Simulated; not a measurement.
# C₃H₆O₂S: one molecule under many settings

Aim: run C₃H₆O₂S under a spread of inputs, and see what each costs and gives.

The runs use an electronic-structure code, Gaussian basis; the settings change from run to run.

### Step 1. The geometry

The structure was relaxed beforehand with PBE0-D4 in a triple-zeta def2 set.

12 atoms, charge 0, spin multiplicity 1.

Atoms are counted from 1 here; the program's logs count them from 0.

Bond lengths: O1–C2 1.406 Å, O1–H7 0.962 Å, C2–C3 1.532 Å, C2–S6 1.809 Å, C2–H8 1.095 Å, C3–O4 1.416 Å, C3–H9 1.091 Å, C3–H10 1.095 Å, O4–C5 1.392 Å, C5–S6 1.817 Å, C5–H11 1.096 Å, C5–H12 1.090 Å. Angles: C2–O1–H7 108.2°, O1–C2–C3 107.6°, O1–C2–S6 113.7°, O1–C2–H8 111.3°, C3–C2–S6 104.9°, C3–C2–H8 111.6°, S6–C2–H8 107.7°, C2–C3–O4 111.0°, C2–C3–H9 111.3°, C2–C3–H10 107.4°, O4–C3–H9 107.3°, O4–C3–H10 110.5°, H9–C3–H10 109.5°, C3–O4–C5 111.0°, O4–C5–S6 105.8°, O4–C5–H11 112.1°, O4–C5–H12 109.1°, S6–C5–H11 109.1° and more.

### Step 2. LC-wPBE/def2-SVP

in.yaml

```yaml
crystal:
  periodic: [false, false, false]
  atoms:
    - {symbol: O, position_ang: [-0.171790, 1.794034, 0.306915]}
    - {symbol: C, position_ang: [-0.527904, 0.490125, 0.694334]}
    - {symbol: C, position_ang: [-0.956728, -0.266436, -0.567178]}
    - {symbol: O, position_ang: [0.038666, -1.190482, -0.966354]}
    - {symbol: C, position_ang: [1.255276, -0.910399, -0.350824]}
    - {symbol: S, position_ang: [0.850325, -0.470865, 1.365516]}
    - {symbol: H, position_ang: [0.259250, 2.221470, 1.052771]}
    - {symbol: H, position_ang: [-1.322209, 0.502062, 1.447448]}
    - {symbol: H, position_ang: [-1.874903, -0.831325, -0.397046]}
    - {symbol: H, position_ang: [-1.126313, 0.477012, -1.353171]}
    - {symbol: H, position_ang: [1.772320, -0.068226, -0.824994]}
    - {symbol: H, position_ang: [1.880812, -1.802169, -0.373315]}
basis:
  gaussian: {orbitals: def2-SVP}
hamiltonian: {xc: {name: LC-wPBE}}
output: {forces: true}
```

Command:

```bash
dft run in.yaml --threads 4 --pin off --events-out ev --progress --plain --max-ram 10444MiB
```

The program printed:

```text
Functional definition: LC-wPBE
  name "LC-wPBE"
  cite "Vydrov & Scuseria, J. Chem. Phys. 125, 234109 (2006) doi:10.1063/1.2409292"
  cite "Heyd & Scuseria, J. Chem. Phys. 120, 7274 (2004) doi:10.1063/1.1668634"
  cite "Ernzerhof & Perdew, J. Chem. Phys. 109, 3313 (1998) doi:10.1063/1.476928"
  cite "Perdew, Burke & Ernzerhof, Phys. Rev. Lett. 77, 3865 (1996) doi:10.1103/PhysRevLett.77.3865"
  parent pbe
  parameter omega = 0.4/bohr
  exchange = pbe_x_sr(omega) + exact_x_lr(omega)
  correlation = pbe_c
1313 factors; their error is unknown
387 factors; integrals over basis functions are off by at most 1.4e-5 eV
mean field evaluation 1: about -18117.7220 eV, gradient 4.4e1 eV
mean field evaluation 2: about -18118.3137 eV, gradient 4.3e1 eV
mean field evaluation 4: about -18121.3519 eV, gradient 1.2e0 eV
mean field evaluation 8: about -18121.3585 eV, gradient 5.2e-2 eV
mean field evaluation 16: about -18121.2858 eV, gradient 6.1e-5 eV
mean field -18121.28583017 eV, -665.9449712099 hartree, gradient 6.1e-5 eV, S^2 0.000000; 0 other end points of the search recorded, 0 dependent functions left out
the calculation of the forces begins
reference -18121.28583017 eV, -665.9449712101 hartree; 28, 28 occupied and 90, 90 virtual orbitals, 1313 factors
Total energy: -18121.28583017 eV, -665.9449712101 hartree
Atom 0 at    -0.171790     1.794034     0.306915 Å, force    -0.034734    -0.361567    -0.028933 eV/Å
Atom 1 at    -0.527904     0.490125     0.694334 Å, force     0.303299     0.276064    -0.258698 eV/Å
Atom 2 at    -0.956728    -0.266436    -0.567178 Å, force     0.330032    -0.296182    -0.018201 eV/Å
Atom 3 at     0.038666    -1.190482    -0.966354 Å, force     0.011722     0.248530     0.237681 eV/Å
Atom 4 at     1.255276    -0.910399    -0.350824 Å, force    -0.437437    -0.034330     0.101505 eV/Å
Atom 5 at     0.850325    -0.470865     1.365516 Å, force    -0.029817     0.052618    -0.136480 eV/Å
Atom 6 at     0.259250     2.221470     1.052771 Å, force     0.050703     0.055072     0.109283 eV/Å
Atom 7 at    -1.322209     0.502062     1.447448 Å, force    -0.224354    -0.018240     0.192499 eV/Å
Atom 8 at    -1.874903    -0.831325    -0.397046 Å, force    -0.239854    -0.113249     0.026912 eV/Å
Atom 9 at    -1.126313     0.477012    -1.353171 Å, force    -0.068883     0.199818    -0.116900 eV/Å
Atom 10 at     1.772320    -0.068226    -0.824994 Å, force     0.141934     0.209727    -0.095231 eV/Å
Atom 11 at     1.880812    -1.802169    -0.373315 Å, force     0.197390    -0.218262    -0.013437 eV/Å
Dipole moment:    -0.028951     0.191084     0.168679 e Å
```

Wall time 0.95 s (4 threads of Intel Xeon 6975P-C, shared host).

Largest force 0.485 eV/Å, dipole 1.23 D.

### Step 3. SVWN5/aug-cc-pVTZ

Set apart from the defaults: coordinates scaled by 1.25.

in.yaml

```yaml
crystal:
  periodic: [false, false, false]
  atoms:
    - {symbol: O, position_ang: [-0.214738, 2.242542, 0.383644]}
    - {symbol: C, position_ang: [-0.659880, 0.612657, 0.867918]}
    - {symbol: C, position_ang: [-1.195910, -0.333045, -0.708972]}
    - {symbol: O, position_ang: [0.048332, -1.488102, -1.207943]}
    - {symbol: C, position_ang: [1.569096, -1.137998, -0.438530]}
    - {symbol: S, position_ang: [1.062906, -0.588581, 1.706895]}
    - {symbol: H, position_ang: [0.324063, 2.776837, 1.315964]}
    - {symbol: H, position_ang: [-1.652761, 0.627577, 1.809309]}
    - {symbol: H, position_ang: [-2.343629, -1.039157, -0.496307]}
    - {symbol: H, position_ang: [-1.407891, 0.596265, -1.691464]}
    - {symbol: H, position_ang: [2.215400, -0.085283, -1.031243]}
    - {symbol: H, position_ang: [2.351015, -2.252711, -0.466644]}
basis:
  gaussian: {orbitals: aug-cc-pVTZ}
hamiltonian: {xc: {name: SVWN5}}
output: {forces: true}
```

Same command.

The program printed:

```text
Functional definition: SVWN5
  name "SVWN5"
  cite "Dirac, Proc. Camb. Phil. Soc. 26, 376 (1930) doi:10.1017/S0305004100016108"
  cite "Slater, Phys. Rev. 81, 385 (1951) doi:10.1103/PhysRev.81.385"
  cite "Vosko, Wilk & Nusair, Can. J. Phys. 58, 1200 (1980) doi:10.1139/p80-159"
  exchange = slater_x
  correlation = vwn5_c
1750 factors; their error is unknown
mean field evaluation 1: about -18021.3146 eV, gradient 7.5e1 eV
mean field evaluation 2: about -17801.1107 eV, gradient 2.6e2 eV
mean field evaluation 4: about -18028.0266 eV, gradient 5.2e1 eV
mean field evaluation 8: about -18034.0082 eV, gradient 2.2e0 eV
mean field evaluation 16: about -18033.9659 eV, gradient 3.5e-2 eV
mean field -18033.96593463 eV, -662.7360242367 hartree, gradient 1.1e-5 eV, S^2 0.000000; 0 other end points of the search recorded, 0 dependent functions left out
the calculation of the forces begins
reference -18033.96600527 eV, -662.7360268324 hartree; 28, 28 occupied and 390, 390 virtual orbitals, 1750 factors
Total energy: -18033.96600527 eV, -662.7360268324 hartree
Atom 0 at    -0.214738     2.242542     0.383644 Å, force     0.929211    -2.108101     4.633349 eV/Å
Atom 1 at    -0.659880     0.612657     0.867918 Å, force    -0.268223     0.320259    -0.344892 eV/Å
Atom 2 at    -1.195910    -0.333045    -0.708972 Å, force     0.344549     0.445856    -0.143520 eV/Å
Atom 3 at     0.048332    -1.488102    -1.207943 Å, force     0.975114     3.609171     3.298295 eV/Å
Atom 4 at     1.569096    -1.137998    -0.438530 Å, force    -0.549718     0.064500    -0.913802 eV/Å
Atom 5 at     1.062906    -0.588581     1.706895 Å, force    -1.868253     1.093857    -4.420553 eV/Å
Atom 6 at     0.324063     2.776837     1.315964 Å, force    -2.386364    -2.768189    -3.742943 eV/Å
Atom 7 at    -1.652761     0.627577     1.809309 Å, force     3.114066     0.056550    -2.863488 eV/Å
Atom 8 at    -2.343629    -1.039157    -0.496307 Å, force     3.795988     1.991308    -0.517695 eV/Å
Atom 9 at    -1.407891     0.596265    -1.691464 Å, force     0.943205    -2.893902     3.006388 eV/Å
Atom 10 at     2.215400    -0.085283    -1.031243 Å, force    -2.271693    -3.125573     1.891585 eV/Å
Atom 11 at     2.351015    -2.252711    -0.466644 Å, force    -2.757882     3.314264     0.117277 eV/Å
Dipole moment:    -0.068668     0.147994     0.155930 e Å
```

Run time: 3.6 s. Hardware: 4 threads of Intel Xeon 6975P-C, shared host; peak memory 0.86 GiB.

Largest force 5.231 eV/Å, dipole 1.08 D.

### Step 4. wB97X-V/cc-pVTZ

Options: finite nuclei, relativity set to none, the search for lower states set to light.

in.yaml

```yaml
crystal:
  periodic: [false, false, false]
  atoms:
    - {symbol: O, position_ang: [-0.171790, 1.794034, 0.306915]}
    - {symbol: C, position_ang: [-0.527904, 0.490125, 0.694334]}
    - {symbol: C, position_ang: [-0.956728, -0.266436, -0.567178]}
    - {symbol: O, position_ang: [0.038666, -1.190482, -0.966354]}
    - {symbol: C, position_ang: [1.255276, -0.910399, -0.350824]}
    - {symbol: S, position_ang: [0.850325, -0.470865, 1.365516]}
    - {symbol: H, position_ang: [0.259250, 2.221470, 1.052771]}
    - {symbol: H, position_ang: [-1.322209, 0.502062, 1.447448]}
    - {symbol: H, position_ang: [-1.874903, -0.831325, -0.397046]}
    - {symbol: H, position_ang: [-1.126313, 0.477012, -1.353171]}
    - {symbol: H, position_ang: [1.772320, -0.068226, -0.824994]}
    - {symbol: H, position_ang: [1.880812, -1.802169, -0.373315]}
basis:
  gaussian: {orbitals: cc-pVTZ, nuclear_model: gaussian}
hamiltonian: {xc: {name: wB97X-V}, pseudopotentials: {relativity: none}}
scf: {lower_state_search: light}
output: {forces: true}
```

Same command.

The program printed:

```text
Functional definition: wB97X-V
  name "wB97X-V"
  cite "Mardirossian & Head-Gordon, Phys. Chem. Chem. Phys. 16, 9904 (2014) doi:10.1039/C3CP54374A"
  cite "Becke, J. Chem. Phys. 107, 8554 (1997) doi:10.1063/1.475007"
  cite "Vydrov & Van Voorhis, J. Chem. Phys. 133, 244103 (2010) doi:10.1063/1.3521275"
  parameter omega = 0.3/bohr
  parameter cx = 0.167
  parameter cx1 = 0.603
  parameter cx2 = 1.194
  parameter css0 = 0.556
  parameter css1 = -0.257
  parameter cos0 = 1.219
  parameter cos1 = -1.850
  parameter b = 6.0
  parameter c = 0.01
  exchange = spin_sum(e_x_unif_sr(omega)*poly(b97_u_x, 1 - cx, cx1, cx2)) + cx*exact_x_sr(omega) + exact_x_lr(omega)
  correlation = spin_sum(e_c_pw_same_spin*poly(b97_u_same, css0, css1))
      + integral(e_c_pw_opposite_spin*poly(b97_u_opposite, cos0, cos1)) + vv10(b, c)
1470 factors; their error is unknown
341 factors; integrals over basis functions are off by at most 7.1e-6 eV
mean field evaluation 1: about -18132.9348 eV, gradient 4.8e1 eV
mean field evaluation 2: about -18133.1599 eV, gradient 5.0e1 eV
mean field evaluation 4: about -18136.9625 eV, gradient 1.6e0 eV
mean field evaluation 8: about -18136.9763 eV, gradient 6.2e-2 eV
mean field evaluation 16: about -18136.9544 eV, gradient 1.8e-4 eV
mean field -18136.95443136 eV, -666.5207816832 hartree, gradient 2.5e-5 eV, S^2 0.000000; 0 other end points of the search recorded, 0 dependent functions left out
the calculation of the forces begins
reference -18136.95442948 eV, -666.5207816142 hartree; 28, 28 occupied and 240, 240 virtual orbitals, 1470 factors
Total energy: -18136.95442948 eV, -666.5207816142 hartree
Atom 0 at    -0.171790     1.794034     0.306915 Å, force     0.106944     0.233285    -0.055204 eV/Å
Atom 1 at    -0.527904     0.490125     0.694334 Å, force    -0.135165    -0.157118     0.215539 eV/Å
Atom 2 at    -0.956728    -0.266436    -0.567178 Å, force    -0.237913     0.091213    -0.080776 eV/Å
Atom 3 at     0.038666    -1.190482    -0.966354 Å, force    -0.078987    -0.210317    -0.198166 eV/Å
Atom 4 at     1.255276    -0.910399    -0.350824 Å, force     0.315088     0.015516     0.068891 eV/Å
Atom 5 at     0.850325    -0.470865     1.365516 Å, force     0.070385     0.000490     0.105624 eV/Å
Atom 6 at     0.259250     2.221470     1.052771 Å, force     0.002466     0.014013    -0.009202 eV/Å
Atom 7 at    -1.322209     0.502062     1.447448 Å, force    -0.014395     0.016657    -0.020772 eV/Å
Atom 8 at    -1.874903    -0.831325    -0.397046 Å, force    -0.019018    -0.010356    -0.000102 eV/Å
Atom 9 at    -1.126313     0.477012    -1.353171 Å, force    -0.003806     0.002449    -0.005558 eV/Å
Atom 10 at     1.772320    -0.068226    -0.824994 Å, force    -0.007110     0.003887    -0.005247 eV/Å
Atom 11 at     1.880812    -1.802169    -0.373315 Å, force     0.001512     0.000281    -0.015027 eV/Å
Dipole moment:    -0.037343     0.172015     0.135670 e Å
```

It took 6.5 s on 4 threads of Intel Xeon 6975P-C, shared host; peak memory 1.1 GiB.

Largest force 0.323 eV/Å, dipole 1.07 D.

### Step 5. PBE0/def2-SVP

Options: multiplicity 3, atoms shaken by 0.15 Å, a grid of angular degree 23, a point charge of -1.00 e beside it.

in.yaml

```yaml
crystal:
  periodic: [false, false, false]
  atoms:
    - {symbol: O, position_ang: [-0.266279, 1.841388, 0.215647]}
    - {symbol: C, position_ang: [-0.260434, 0.542598, 0.713709]}
    - {symbol: C, position_ang: [-1.056363, 0.215642, -0.444999]}
    - {symbol: O, position_ang: [-0.068317, -1.365670, -1.098429]}
    - {symbol: C, position_ang: [1.108260, -0.942553, -0.350415]}
    - {symbol: S, position_ang: [0.722586, -0.496257, 1.227173]}
    - {symbol: H, position_ang: [0.164920, 2.197853, 1.011345]}
    - {symbol: H, position_ang: [-1.420260, 0.591241, 1.620350]}
    - {symbol: H, position_ang: [-1.756177, -0.967499, -0.181395]}
    - {symbol: H, position_ang: [-1.224816, 0.456177, -1.334722]}
    - {symbol: H, position_ang: [1.882674, -0.093314, -0.893799]}
    - {symbol: H, position_ang: [1.897863, -1.869195, -0.327608]}
basis:
  gaussian: {orbitals: def2-SVP, final_grid: {core_spheres: 8, valence_spheres: 7, degree: 23}, point_charges: [{charge: -1.00, position_ang: [4.928, -0.181, -0.808]}]}
magnetization: {spin_polarized: true, initial_magnetization: 2}
hamiltonian: {xc: {name: PBE0}}
```

Launched as before.

The program printed:

```text
Functional definition: PBE0
  name "PBE0"
  cite "Adamo & Barone, J. Chem. Phys. 110, 6158 (1999) doi:10.1063/1.478522"
  cite "Perdew, Burke & Ernzerhof, Phys. Rev. Lett. 77, 3865 (1996) doi:10.1103/PhysRevLett.77.3865"
  parent pbe
  parameter a = 0.25
  parameter kappa = 0.804
  parameter beta = 0.06672455060314922
  exchange = (1 - a)*pbe_x(kappa = kappa, mu = beta*pi^2/3) + a*exact_x
  correlation = pbe_c(beta = beta)
1165 factors; integrals over basis functions are off by at most 1.1e-3 eV
mean field evaluation 1: about -18091.0596 eV, gradient 5.2e1 eV
mean field evaluation 2: about -17973.5873 eV, gradient 1.5e2 eV
mean field evaluation 4: about -18099.6836 eV, gradient 3.4e1 eV
mean field evaluation 8: about -18105.0377 eV, gradient 8.6e-1 eV
mean field evaluation 16: about -18105.4154 eV, gradient 2.3e-1 eV
mean field evaluation 32: about -18105.4265 eV, gradient 1.3e-3 eV
mean field -18105.42654743 eV, -665.3621533190 hartree, gradient 2.3e-5 eV, S^2 2.016682; 2 other end points of the search recorded, 0 dependent functions left out
reference -18105.42657131 eV, -665.3621541966 hartree; 29, 27 occupied and 89, 91 virtual orbitals, 1165 factors
Total energy: -18105.42657131 eV, -665.3621541966 hartree
```

Run time: 2.5 s. Hardware: 4 threads of Intel Xeon 6975P-C, shared host; peak memory 0.36 GiB.

⟨S²⟩ 2.017.

### Step 6. PBE0/def2-mTZVP

Set apart from the defaults: unrestricted orbitals, D3(BJ) with three-body dispersion.

in.yaml

```yaml
crystal:
  periodic: [false, false, false]
  atoms:
    - {symbol: O, position_ang: [-0.171790, 1.794034, 0.306915]}
    - {symbol: C, position_ang: [-0.527904, 0.490125, 0.694334]}
    - {symbol: C, position_ang: [-0.956728, -0.266436, -0.567178]}
    - {symbol: O, position_ang: [0.038666, -1.190482, -0.966354]}
    - {symbol: C, position_ang: [1.255276, -0.910399, -0.350824]}
    - {symbol: S, position_ang: [0.850325, -0.470865, 1.365516]}
    - {symbol: H, position_ang: [0.259250, 2.221470, 1.052771]}
    - {symbol: H, position_ang: [-1.322209, 0.502062, 1.447448]}
    - {symbol: H, position_ang: [-1.874903, -0.831325, -0.397046]}
    - {symbol: H, position_ang: [-1.126313, 0.477012, -1.353171]}
    - {symbol: H, position_ang: [1.772320, -0.068226, -0.824994]}
    - {symbol: H, position_ang: [1.880812, -1.802169, -0.373315]}
basis:
  gaussian: {orbitals: def2-mTZVP}
magnetization: {spin_polarized: true, initial_magnetization: 0}
hamiltonian: {xc: {name: PBE0}, dispersion: d3bjatm}
```

Same command.

The program printed:

```text
Functional definition: PBE0
  name "PBE0"
  cite "Adamo & Barone, J. Chem. Phys. 110, 6158 (1999) doi:10.1063/1.478522"
  cite "Perdew, Burke & Ernzerhof, Phys. Rev. Lett. 77, 3865 (1996) doi:10.1103/PhysRevLett.77.3865"
  parent pbe
  parameter a = 0.25
  parameter kappa = 0.804
  parameter beta = 0.06672455060314922
  exchange = (1 - a)*pbe_x(kappa = kappa, mu = beta*pi^2/3) + a*exact_x
  correlation = pbe_c(beta = beta)
1349 factors; their error is unknown
mean field evaluation 1: about -18120.9758 eV, gradient 4.3e1 eV
mean field evaluation 2: about -18111.3550 eV, gradient 6.5e1 eV
mean field evaluation 4: about -18128.2432 eV, gradient 3.0e0 eV
mean field evaluation 8: about -18128.2772 eV, gradient 4.8e-2 eV
mean field evaluation 16: about -18128.3028 eV, gradient 1.1e-4 eV
mean field -18128.30275130 eV, -666.2028383055 hartree, gradient 3.4e-5 eV, S^2 0.000000; 0 other end points of the search recorded, 0 dependent functions left out
reference -18128.30278134 eV, -666.2028394092 hartree; 28, 28 occupied and 117, 117 virtual orbitals, 1349 factors
Total energy: -18128.55191706 eV, -666.2119949783 hartree
```

Wall time 2.1 s (4 threads of Intel Xeon 6975P-C, shared host); peak memory 0.53 GiB.

⟨S²⟩ 0.000.

### Step 7. wB97/ANO-RCC-VTZP

Changes to in.yaml since step 6:

```diff
@@ -16,4 +16,4 @@
 basis:
-  gaussian: {orbitals: def2-mTZVP}
-magnetization: {spin_polarized: true, initial_magnetization: 0}
-hamiltonian: {xc: {name: PBE0}, dispersion: d3bjatm}
+  gaussian: {orbitals: ANO-RCC-VTZP}
+hamiltonian: {xc: {name: wB97}}
+output: {forces: true}
```

The command is unchanged.

The program printed:

```text
Functional definition: wB97
  name "wB97"
  cite "Chai & Head-Gordon, J. Chem. Phys. 128, 084106 (2008) doi:10.1063/1.2834918"
  cite "Becke, J. Chem. Phys. 107, 8554 (1997) doi:10.1063/1.475007"
  parameter omega = 0.4/bohr
  parameter cx1 = 1.13116
  parameter cx2 = -2.74915
  parameter cx3 = 12.0900
  parameter cx4 = -5.71642
  parameter css1 = -2.55352
  parameter css2 = 11.8926
  parameter css3 = -26.9452
  parameter css4 = 17.0927
  parameter cos1 = 3.99051
  parameter cos2 = -17.0066
  parameter cos3 = 1.07292
  parameter cos4 = 8.88211
  # The coefficients of nought are those of the uniform gas.
  exchange = spin_sum(e_x_unif_sr(omega)*poly(b97_u_x, 1, cx1, cx2, cx3, cx4)) + exact_x_lr(omega)
  correlation = spin_sum(e_c_pw_same_spin*poly(b97_u_same, 1, css1, css2, css3, css4))
      + integral(e_c_pw_opposite_spin*poly(b97_u_opposite, 1, cos1, cos2, cos3, cos4))
1743 factors; their error is unknown
641 factors; integrals over basis functions are off by at most 1.9e-5 eV
mean field evaluation 1: about -18169.5644 eV, gradient 5.0e1 eV
mean field evaluation 2: about -18169.7073 eV, gradient 5.3e1 eV
mean field evaluation 4: about -18174.1000 eV, gradient 1.6e0 eV
mean field evaluation 8: about -18174.1069 eV, gradient 7.2e-2 eV
mean field evaluation 16: about -18174.0327 eV, gradient 1.5e-4 eV
mean field -18174.03270779 eV, -667.8833832093 hartree, gradient 1.2e-5 eV, S^2 0.000000; 0 other end points of the search recorded, 0 dependent functions left out
the calculation of the forces begins
reference -18174.03268731 eV, -667.8833824567 hartree; 28, 28 occupied and 240, 240 virtual orbitals, 1743 factors
Total energy: -18174.03268731 eV, -667.8833824567 hartree
Relativity: scalar
Atom 0 at    -0.171790     1.794034     0.306915 Å, force     0.143330     0.249804     0.079885 eV/Å
Atom 1 at    -0.527904     0.490125     0.694334 Å, force     0.035428    -0.357483     0.245865 eV/Å
Atom 2 at    -0.956728    -0.266436    -0.567178 Å, force    -0.281950     0.107347    -0.072460 eV/Å
Atom 3 at     0.038666    -1.190482    -0.966354 Å, force    -0.060634    -0.156214    -0.143270 eV/Å
Atom 4 at     1.255276    -0.910399    -0.350824 Å, force     0.279100     0.038432     0.280448 eV/Å
Atom 5 at     0.850325    -0.470865     1.365516 Å, force    -0.067500     0.092087    -0.229082 eV/Å
Atom 6 at     0.259250     2.221470     1.052771 Å, force    -0.029115     0.014767    -0.086512 eV/Å
Atom 7 at    -1.322209     0.502062     1.447448 Å, force    -0.003758     0.036793    -0.037375 eV/Å
Atom 8 at    -1.874903    -0.831325    -0.397046 Å, force     0.003949    -0.005439    -0.007233 eV/Å
Atom 9 at    -1.126313     0.477012    -1.353171 Å, force     0.005442    -0.018406    -0.002029 eV/Å
Atom 10 at     1.772320    -0.068226    -0.824994 Å, force    -0.016351    -0.010447    -0.011078 eV/Å
Atom 11 at     1.880812    -1.802169    -0.373315 Å, force    -0.007942     0.008759    -0.017159 eV/Å
Dipole moment:    -0.036299     0.163414     0.149688 e Å
```

It took 13 s on 4 threads of Intel Xeon 6975P-C, shared host; peak memory 1 GiB.

Largest force 0.435 eV/Å, dipole 1.08 D.

(Continued in part 2 of 2.)
